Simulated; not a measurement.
According to the unnamed program at the PBEsol level (PAW), P in the black phosphorus structure (Cmce) relaxes to a = 3.318 Å, b = 10.304 Å, c = 4.194 Å. P has 3 nearest neighbours from 2.23 Å (trigonal pyramidal).

Electronic character: no gap, with almost no states at the Fermi level (zero-gap or semimetallic).

Measured, for comparison: gap (eV) 0.35 [temperature not stated; as given in arXiv:1807.05623] against 0.00; V (Å³/atom) 18.97 [temperature not stated; as given in S. Appalakondaiah, G. Vaitheeswaran, S. Lebègue et al., Physical Review B (2012), arXiv:1211.3512] against 17.92. The calculation is for a static lattice.

Symmetry was held in the PBEsol relaxation. A crystal of weakly bound layers computed without a dispersion correction: the cell and the soft elastic constants depend strongly on that.

Potentials: the later of the program's two PAW sets.
